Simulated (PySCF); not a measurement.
B3LYP has the VWN-RPA correlation part, as in Gaussian. 

Computed with PySCF with B3LYP-D3(BJ)/def2-TZVP.

```python
import json, numpy as np
from pyscf import gto, dft
from fastk import lowrank_exchange
atoms = """
C     -1.533530     0.021691    -0.325492
C     -0.109620     0.520585    -0.093805
C      0.929033    -0.570658    -0.308015
O      2.259389    -0.138980    -0.042096
H     -2.262134     0.819041    -0.173078
H     -1.782197    -0.790517     0.361609
H     -1.661779    -0.355041    -1.343114
H     -0.002510     0.909299     0.922211
H      0.103809     1.353995    -0.773210
H      0.846920    -0.970570    -1.327837
H      0.750158    -1.399312     0.380059
H      2.462446     0.600459    -0.625187
"""
def scf(charge, spin, dm0=None):
    mol = gto.M(atom=atoms, basis='def2-tzvp', ecp={}, charge=charge, spin=spin, verbose=4, max_memory=1680)
    mf = dft.KS(mol, xc='b3lyp').density_fit(auxbasis="def2-universal-jkfit")
    mf.disp = 'd3bj'
    mf.grids.level = 3
    mf.conv_tol = 1e-8
    mf.max_cycle = 60
    mf.kernel(dm0)
    if not mf.converged:
        mf = mf.newton().run(mf.mo_coeff, mf.mo_occ).undo_soscf()
    return mf
mf = scf(0, 0)
lowrank_exchange(mf)  # same exchange matrices as the stock routine, built faster for response steps
e, occ = np.ravel(mf.mo_energy), np.ravel(mf.mo_occ)
ev = 27.211386245988
occupied, empty = np.sort(e[occ > 0]) * ev, np.sort(e[occ == 0]) * ev
print("highest occupied levels (eV):", np.round(occupied[-6:], 3))
print("lowest empty levels (eV):", np.round(empty[:6], 3))
res = dict(converged=bool(mf.converged), energy=mf.e_tot, dispersion=float(mf.get_dispersion()) if mf.do_disp() else 0.0, nlc=bool(mf.do_nlc()), nao=mf.mol.nao, cycles=mf.cycles,
           occupied=occupied[-8:].tolist(), empty=empty[:8].tolist(), dipole=mf.dip_moment().tolist(), s2=float(mf.spin_square()[0]),
           mulliken=mf.mulliken_pop(verbose=3)[1].tolist(), meta_lowdin=mf.mulliken_meta(verbose=3)[1].tolist())
mf.grids = dft.gen_grid.Grids(mf.mol).set(level=1).build()  # coarser grid for the response steps
res["stable_to_uks"] = bool(mf.stability(internal=False, external=True, return_status=True)[3])
json.dump(res, open("result.json", "w"))
```

Output (fastk is a local helper that only speeds up exchange builds; the second block of atomic charges is the meta-Löwdin one):

```
nuclear repulsion = 130.273431402426
number of shells = 76
number of NR pGTOs = 248
number of NR cGTOs = 172
basis = def2-tzvp
ecp = {}

******** <class 'pyscf.df.df_jk.DFRKS'> ********
method = DFRKS
initial guess = minao
damping factor = 0
level_shift factor = 0
DIIS = <class 'pyscf.scf.diis.CDIIS'>
diis_start_cycle = 1
diis_space = 8
diis_damp = 0
SCF conv_tol = 1e-08
SCF conv_tol_grad = None
SCF max_cycles = 60
direct_scf = False
XC library pyscf.dft.libxc version 7.1.2
    S. Lehtola, C. Steigemann, M. J. T. Oliveira, and M. A. L. Marques,  SoftwareX 7, 1–5 (2018)
XC functionals = b3lyp
    P. J. Stephens, F. J. Devlin, C. F. Chabalowski, and M. J. Frisch,  J. Phys. Chem. 98, 11623 (1994)
radial grids:
    Treutler-Ahlrichs [JCP 102, 346 (1995); DOI:10.1063/1.469408] (M4) radial grids

becke partition: Becke, JCP 88, 2547 (1988); DOI:10.1063/1.454033
grids dens level: 3
symmetrized grids: False
small_rho_cutoff = 0
Initial guess from minao.
tot grids = 134904
******** <class 'pyscf.df.df.DF'> ********
auxbasis = def2-universal-jkfit
Calc dispersion correction with DFTD3.
Parameters: xc=b3lyp, version=d3bj, atm=False
init E= -194.57313538457
  HOMO = -0.355681031895322  LUMO = -0.00840496541074146  gap/eV = 9.44986
cycle= 1 E= -194.349645886515  delta_E= 0.223  |g|= 0.716  |ddm|= 2.26
  HOMO = -0.127253381218718  LUMO = 0.0435836856712762  gap/eV = 4.64871
cycle= 2 E= -194.22012000433  delta_E= 0.13  |g|= 1.11  |ddm|=    2
  HOMO = -0.280418515597532  LUMO = 0.0254818466673006  gap/eV = 8.32397
cycle= 3 E= -194.447259692738  delta_E= -0.227  |g|= 0.101  |ddm|= 1.52
  HOMO = -0.276651501454932  LUMO = 0.0253137682739128  gap/eV = 8.21689
cycle= 4 E= -194.448939190616  delta_E= -0.00168  |g|= 0.0458  |ddm|= 0.0925
  HOMO = -0.276341263245932  LUMO = 0.0264180637121113  gap/eV = 8.23850
cycle= 5 E= -194.44943180748  delta_E= -0.000493  |g|= 0.00509  |ddm|= 0.0331
  HOMO = -0.276684751269155  LUMO = 0.0261814723430524  gap/eV = 8.24141
cycle= 6 E= -194.44943704394  delta_E= -5.24e-06  |g|= 0.000963  |ddm|= 0.00568
  HOMO = -0.276702516174218  LUMO = 0.0262124997047528  gap/eV = 8.24274
cycle= 7 E= -194.449437221064  delta_E= -1.77e-07  |g|= 0.000429  |ddm|= 0.000982
  HOMO = -0.276720157668603  LUMO = 0.0262091768213782  gap/eV = 8.24313
cycle= 8 E= -194.449437262059  delta_E= -4.1e-08  |g|= 4.76e-05  |ddm|= 0.000324
  HOMO = -0.276721963919247  LUMO = 0.0262061882893973  gap/eV = 8.24309
cycle= 9 E= -194.449437262561  delta_E= -5.02e-10  |g|= 1.04e-05  |ddm|= 7.64e-05
  HOMO = -0.276720644174304  LUMO = 0.0262068236482482  gap/eV = 8.24308
Extra cycle  E= -194.449437262553  delta_E= 8.07e-12  |g|= 1.3e-05  |ddm|= 1.85e-05
converged SCF energy = -194.449437262553
highest occupied levels (eV): [-11.474 -10.683  -9.816  -9.526  -8.879  -7.53 ]
lowest empty levels (eV): [0.713 1.082 2.03  2.23  2.755 3.12 ]
Calc dispersion correction with DFTD3.
Parameters: xc=b3lyp, version=d3bj, atm=False
Dipole moment(X, Y, Z, Debye): -1.14229,  0.78844, -1.04572
 ** Mulliken atomic charges  **
charge of    0C =     -0.34104
charge of    1C =     -0.16451
charge of    2C =      0.01212
charge of    3O =     -0.45323
charge of    4H =      0.11390
charge of    5H =      0.10609
charge of    6H =      0.10224
charge of    7H =      0.09670
charge of    8H =      0.07215
charge of    9H =      0.07468
charge of   10H =      0.09116
charge of   11H =      0.28975
 ** Mulliken atomic charges  **
charge of    0C =     -0.32749
charge of    1C =     -0.19348
charge of    2C =      0.02318
charge of    3O =     -0.54673
charge of    4H =      0.11267
charge of    5H =      0.10648
charge of    6H =      0.10478
charge of    7H =      0.10527
charge of    8H =      0.09100
charge of    9H =      0.08389
charge of   10H =      0.11088
charge of   11H =      0.32957
tot grids = 40496
rhf_real2complex: lowest eigs of H = [0.25081016 0.27942548 0.30655019]
<class 'pyscf.df.df_jk.DFRKS'> wavefunction is stable in the real -> complex stability analysis
rhf_external: lowest eigs of H = [0.23320078 0.26995159 0.28353175]
<class 'pyscf.df.df_jk.DFRKS'> wavefunction is stable in the RHF/RKS -> UHF/UKS stability analysis
```

Cost: around 50 core-seconds (rough).
